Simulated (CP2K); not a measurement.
# C2H5F (SMILES CCF): PBE/aug-cc-pVDZ, part 2 of 2

CP2K 2026.2. The steps go on from the part before.

**3. The distorted shape, same level**

molecule.xyz

```xyz
8

C     -0.656833     0.351117     0.183265
C      0.153267    -0.814883     0.678365
F      1.438167    -0.402183     0.994365
H     -1.669033     0.021617    -0.064735
H      0.018600     0.998500    -1.160400
H     -0.725433     1.127217     0.947665
H      0.238867    -1.597283    -0.081935
H     -0.281433    -1.251783     1.582665
```

qs.inp

```
&GLOBAL
  PROJECT_NAME qs
  RUN_TYPE ENERGY
  PRINT_LEVEL MEDIUM
&END GLOBAL
&FORCE_EVAL
  METHOD QUICKSTEP
  &DFT
    BASIS_SET_FILE_NAME ./aug_cc_pvdz.basis
    POTENTIAL_FILE_NAME POTENTIAL
    &QS
      METHOD GAPW
      EPS_DEFAULT 1.0E-10
    &END QS
    &MGRID
      CUTOFF 280
      REL_CUTOFF 50
      NGRIDS 4
    &END MGRID
    # isolated system
    &POISSON
      PERIODIC NONE
      POISSON_SOLVER WAVELET
    &END POISSON
    # self-consistent field
    &SCF
      SCF_GUESS ATOMIC
      EPS_SCF 1.0E-07
      MAX_SCF 40
      &OT
        MINIMIZER CG
        PRECONDITIONER FULL_SINGLE_INVERSE
      &END OT
      &OUTER_SCF
        EPS_SCF 1.0E-07
        MAX_SCF 10
      &END OUTER_SCF
    &END SCF
    &XC
      &XC_FUNCTIONAL
        &GGA_X_PBE
        &END GGA_X_PBE
        &GGA_C_PBE
        &END GGA_C_PBE
      &END XC_FUNCTIONAL
    &END XC
    &PRINT
      &MOMENTS
        PERIODIC F
        REFERENCE COM
        MAX_MOMENT 1
      &END MOMENTS
      &MO_CUBES
        NLUMO 3
        NHOMO -1
        WRITE_CUBE F
      &END MO_CUBES
      &LOWDIN ON
      &END LOWDIN
      &HIRSHFELD OFF
      &END HIRSHFELD
      &MO_MOLDEN ON
        NDIGITS 8
        NLUMO 3
      &END MO_MOLDEN
    &END PRINT
  &END DFT
  # structure
  &SUBSYS
    &CELL
      ABC 14.7 14.7 14.7
      PERIODIC NONE
    &END CELL
    &TOPOLOGY
      COORD_FILE_NAME molecule.xyz
      COORD_FILE_FORMAT XYZ
      &CENTER_COORDINATES
      &END CENTER_COORDINATES
    &END TOPOLOGY
    &KIND C
      BASIS_SET aug-cc-pVDZ
      POTENTIAL ALL
      LEBEDEV_GRID 194
      RADIAL_GRID 100
    &END KIND
    &KIND F
      BASIS_SET aug-cc-pVDZ
      POTENTIAL ALL
      LEBEDEV_GRID 194
      RADIAL_GRID 100
    &END KIND
    &KIND H
      BASIS_SET aug-cc-pVDZ
      POTENTIAL ALL
      LEBEDEV_GRID 194
      RADIAL_GRID 100
    &END KIND
  &END SUBSYS
&END FORCE_EVAL
```

Command:

```console
$ OMP_NUM_THREADS=1 cp2k.psmp -i qs.inp -o qs.out
```

Output:

```text
CP2K| version string:                                       CP2K version 2026.2
 CP2K| Input file name                                                    qs.inp

 GLOBAL| Basis set file name                                 ./aug_cc_pvdz.basis
 GLOBAL| Potential file name                                           POTENTIAL
 GLOBAL| Coordinate file name                                       molecule.xyz
 GLOBAL| Method name                                                        CP2K
 GLOBAL| Project name                                                         qs
 GLOBAL| Run type                                                         ENERGY
 GLOBAL| FFT library                                                       FFTW3
 GLOBAL| Diagonalization library                                       ScaLAPACK
 GLOBAL| Global print level                                               MEDIUM
 GLOBAL| Total number of message passing processes                             1
 GLOBAL| Number of threads for this process                                    1
 GLOBAL| CPU model name                                                  UNKNOWN

 CELL| Volume [angstrom^3]:                                          3176.523000
 CELL| Vector a [angstrom]:      14.700     0.000     0.000   |a| =    14.700000
 CELL| Vector b [angstrom]:       0.000    14.700     0.000   |b| =    14.700000
 CELL| Vector c [angstrom]:       0.000     0.000    14.700   |c| =    14.700000
 CELL| Angle (b,c), alpha [degree]:                                    90.000000
 CELL| Angle (a,c), beta  [degree]:                                    90.000000
 CELL| Angle (a,b), gamma [degree]:                                    90.000000
 CELL| Numerically orthorhombic:                                             YES
 CELL| Periodicity                                                          NONE

 GENERATE|  Preliminary Number of Bonds generated:                             0
 GENERATE|  Achieved consistency in connectivity generation.

 DFT| Spin restricted Kohn-Sham (RKS) calculation                            RKS
 DFT| Multiplicity                                                             1
 DFT| Number of spin states                                                    1
 DFT| Charge                                                                   0
 DFT| Self-interaction correction (SIC)                                       NO
 DFT| Cutoffs: density                                              1.000000E-10
 DFT|          gradient                                             1.000000E-10
 DFT|          tau                                                  1.000000E-10
 DFT|          cutoff_smoothing_range                               0.000000E+00
 DFT| XC density smoothing                                                  NONE
 DFT| XC derivatives                                                          PW

 FUNCTIONAL| GGA_X_PBE:
 FUNCTIONAL| {scale=1.000, spin-unpolarized}
 FUNCTIONAL| GGA_C_PBE:
 FUNCTIONAL| {scale=1.000, spin-unpolarized}

 QS| Method:                                                                GAPW
 QS| Density plane wave grid type                        NON-SPHERICAL FULLSPACE
 QS| Number of grid levels:                                                    4
 QS| Density cutoff [a.u.]:                                                140.0
 QS| Multi grid cutoff [a.u.]: 1) grid level                               140.0
 QS|                           2) grid level                                46.7
 QS|                           3) grid level                                15.6
 QS|                           4) grid level                                 5.2
 QS| Grid level progression factor:                                          3.0
 QS| Relative density cutoff [a.u.]:                                        25.0
 QS| Interaction thresholds: eps_pgf_orb:                                1.0E-05
 QS|                         eps_filter_matrix:                          0.0E+00
 QS|                         eps_core_charge:                            1.0E-12
 QS|                         eps_rho_gspace:                             1.0E-10
 QS|                         eps_rho_rspace:                             1.0E-10
 QS|                         eps_gvg_rspace:                             1.0E-05
 QS|                         eps_ppl:                                    1.0E-02
 QS|                         eps_ppnl:                                   1.0E-07
 QS| GAPW|      One center basis from orbital basis primitives
 QS| GAPW|                   eps_fit:                                    1.0E-04
 QS| GAPW|                   eps_iso:                                    1.0E-12
 QS| GAPW|                   eps_svd:                                    1.0E-08
 QS| GAPW|                   eps_cpc:                                    1.0E-10
 QS| GAPW|   atom-r-grid: quadrature:                                     GC_LOG
 QS| GAPW|      atom-s-grid:  max l :                                          4
 QS| GAPW|      max_l_rho0 :                                                   2

 ATOMIC KIND INFORMATION

  1. Atomic kind: C                                     Number of atoms:       2

     Orbital Basis Set                                               aug-cc-pVDZ

       Number of orbital shell sets:                                           6
[... 183 lines left out ...]
  Step     Update method      Time    Convergence         Total energy    Change
[... 18 lines left out ...]
  Core Hamiltonian energy:                                    -16.91896273997519
  Hartree energy:                                              46.31461952928790
  Exchange-correlation energy:                                 -8.81209505384476
[... 4 lines left out ...]
  Total energy:                                              -178.74601328997224
[... 1 line left out ...]
  outer SCF iter =    1 RMS gradient =   0.59E-02 energy =       -178.7460132900
[... 11 lines left out ...]
  Step     Update method      Time    Convergence         Total energy    Change
[... 18 lines left out ...]
  Core Hamiltonian energy:                                    -17.13016352434047
  Hartree energy:                                              46.46237490540059
  Exchange-correlation energy:                                 -8.79903915806605
[... 4 lines left out ...]
  Total energy:                                              -178.80185429502731
[... 1 line left out ...]
  outer SCF iter =    2 RMS gradient =   0.18E-04 energy =       -178.8018542950
[... 11 lines left out ...]
  Step     Update method      Time    Convergence         Total energy    Change
[... 18 lines left out ...]
  Core Hamiltonian energy:                                    -17.13016201690965
  Hartree energy:                                              46.46239520292706
  Exchange-correlation energy:                                 -8.79904677444496
[... 4 lines left out ...]
  Total energy:                                              -178.80185430264714
[... 1 line left out ...]
  outer SCF iter =    3 RMS gradient =   0.68E-06 energy =       -178.8018543026
[... 11 lines left out ...]
  Step     Update method      Time    Convergence         Total energy    Change
[... 18 lines left out ...]
  Core Hamiltonian energy:                                    -17.13016252709116
  Hartree energy:                                              46.46239544899103
  Exchange-correlation energy:                                 -8.79904662907900
[... 4 lines left out ...]
  Total energy:                                              -178.80185430280497
[... 1 line left out ...]
  outer SCF iter =    4 RMS gradient =   0.99E-06 energy =       -178.8018543028
[... 11 lines left out ...]
  Step     Update method      Time    Convergence         Total energy    Change
  ------------------------------------------------------------------------------
     1 OT CG       0.80E-01    7.2     0.00000015      -178.8018543028 -6.37E-12
     - OT LS       0.16E+00    2.3                     -178.8018543023
     2 OT CG       0.16E+00    3.6     0.00000592      -178.8018543022  5.88E-10
[... 17 lines of this table left out ...]
    11 OT CG       0.33E-02    3.5     0.00000009      -178.8018543023 -1.14E-13

  *** SCF run converged in    11 steps ***

  Electronic density on regular grids:        -19.1584651950        6.8415348050
  Core density on regular grids:               26.0000000000        0.0000000000
  Hard and soft densities (Lebedev):         -108.4271363503     -101.5856025440
  Total Rho_soft + Rho1_hard - Rho1_soft      -25.9999990013
  Total charge density (r-space):               0.0000009987
  Total Rho_soft + Rho0_soft (g-space):         0.0000009338

  Overlap energy of the core charge distribution:               0.00000333643435
  Self energy of the core charge distribution:               -169.84125271724756
  Core Hamiltonian energy:                                    -17.13016246023631
  Hartree energy:                                              46.46239544375810
  Exchange-correlation energy:                                 -8.79904662674542

  GAPW| Exc from hard and soft atomic rho1:                   -14.01676427196229
  GAPW| local Eh = 1 center integrals:                        -15.47702700632881

  Total energy:                                              -178.80185430232791

  outer SCF iter =    5 RMS gradient =   0.88E-07 energy =       -178.8018543023
  outer SCF loop converged in   5 iterations or  337 steps

  Using OT eigensolver for additional unoccupied orbitals spin            1
  Lowest Eigenvalues of the unoccupied subspace spin            1
 -----------------------------------------------------
 OT| Eigensolver reached convergence in 77 iterations
      -0.05573979     -0.01271200      0.00671497

 MO_MOLDEN| Writing      3 unoccupied orbitals to molden file

 !-----------------------------------------------------------------------------!
                     Mulliken Population Analysis

 #  Atom  Element  Kind  Atomic population                           Net charge
       1     C        1          5.861678                              0.138322
       2     C        1          4.966602                              1.033398
       3     F        2          9.398110                             -0.398110
[... 4 lines of this table left out ...]
       8     H        3          1.314042                             -0.314042
 # Total charge                             26.000000                 -0.000000

 !-----------------------------------------------------------------------------!

 LOWDIN POPULATION ANALYSIS

 #  Atom  Element  Kind  Atomic population                           Net charge
       1     C        1          6.251662                             -0.251662
       2     C        1          6.193495                             -0.193495
       3     F        2          9.126925                             -0.126925
[... 4 lines of this table left out ...]
       8     H        3          0.887353                              0.112647
 # Total charge                             26.000000                 -0.000000

 ELECTRIC/MAGNETIC MOMENTS
  Reference Point [Bohr]             14.84830749     13.78636014     14.68872352
  Charges
    Electronic=    -26.00000000    Core=    26.00000000    Total=    -0.00000000
  Dipoles are based on the traditional operator.
  Dipole moment [Debye]
    X= -0.1846662E+01 Y= -0.6388945E+00 Z= -0.1128554E-01  Total=      1.9540920

  Eigenvalues of the occupied subspace spin            1
 ---------------------------------------------
     -24.26853055     -9.97444218     -9.93619403     -1.09741409
      -0.69673813     -0.56383636     -0.45228451     -0.44248395
      -0.40468798     -0.35625391     -0.30895804     -0.29430474
      -0.27397544
 Fermi Energy [eV] :   -7.455251

  Using OT eigensolver for additional unoccupied orbitals spin            1
  Lowest Eigenvalues of the unoccupied subspace spin            1
 -----------------------------------------------------
 OT| Eigensolver reached convergence in 77 iterations
      -0.05573979     -0.01271200      0.00671497

 HOMO - LUMO gap [eV] :    5.938494

 ENERGY| Total FORCE_EVAL ( QS ) energy [hartree]           -178.801854302327911

 MEMORY| Estimated peak process memory [MiB]                                1195

 -------------------------------------------------------------------------------
 ----                             MULTIGRID INFO                            ----
 -------------------------------------------------------------------------------
 count for grid        1:          27979          cutoff [a.u.]          140.00
 count for grid        2:           3273          cutoff [a.u.]           46.67
 count for grid        3:           2051          cutoff [a.u.]           15.56
 count for grid        4:            628          cutoff [a.u.]            5.19
 total gridlevel count  :          33931

 -------------------------------------------------------------------------------
 -                                                                             -
 -                                T I M I N G                                  -
 -                                                                             -
 -------------------------------------------------------------------------------
 SUBROUTINE                       CALLS  ASD         SELF TIME        TOTAL TIME
                                MAXIMUM       AVERAGE  MAXIMUM  AVERAGE  MAXIMUM
 CP2K                                 1  1.0    0.115    0.115  978.062  978.062
 qs_energies                          1  2.0    0.000    0.000  977.028  977.028
 scf_env_do_scf                       1  3.0    0.001    0.001  975.839  975.839
 scf_env_do_scf_inner_loop          337  4.0    0.029    0.029  958.714  958.714
 qs_ks_update_qs_env                342  5.0    0.003    0.003  856.353  856.353
 rebuild_ks_matrix                  337  6.0    0.001    0.001  856.331  856.331
 qs_ks_build_kohn_sham_matrix       337  7.0    0.051    0.051  856.330  856.330
 fft_wrap_pw1pw2                   5251  9.9    0.099    0.099  474.830  474.830
 fft_wrap_pw1pw2_140               3724 11.3   54.660   54.660  460.471  460.471
 qs_vxc_create                      337  8.0    0.006    0.006  406.849  406.849
 xc_rho_set_and_dset_create         337 10.0    2.906    2.906  298.528  298.528
 xc_vxc_pw_create                   171  9.0    2.916    2.916  270.283  270.283
 pw_poisson_solve                   337  8.0   16.983   16.983  262.520  262.520
 fft3d_s                           5252 11.9  221.230  221.230  221.250  221.250
 xc_functional_eval               11458 10.1    0.055    0.055  211.548  211.548
 -------------------------------------------------------------------------------

 -------------------------------------------------------------------------------
```

It took 16 min on 1 thread of Arm Neoverse V1, shared host; peak memory 1.3 GiB.

**4. Results**

What follows sums up all 2 parts.

At PBE/aug-cc-pVDZ:

| quantity | value |
| --- | --- |
| first shape: total energy | -178.86998 Eh |
| first shape: dipole moment | 1.83 D |
| first shape: HOMO energy | -7.68 eV |
| first shape: LUMO energy | -0.46 eV |
| first shape: HOMO–LUMO gap | 7.23 eV |
| distorted shape: total energy | -178.80185 Eh |
| distorted shape: dipole moment | 1.95 D |
| distorted shape: HOMO energy | -7.46 eV |
| distorted shape: LUMO energy | -1.52 eV |
| distorted shape: HOMO–LUMO gap | 5.94 eV |
| energy change with the C1–H5 bond stretched from 1.092 to 1.637 Å | 1.854 eV |

What this shows: With the C1–H5 bond stretched from 1.092 to 1.637 Å the energy rises by 1.85 eV (43 kcal/mol). The first shape isn't relaxed at this level, so the change isn't measured from a minimum. Experiment gives 1.96 D for the dipole moment (NIST CCCBDB), so the computed value is 0.13 D (7 %) too low.
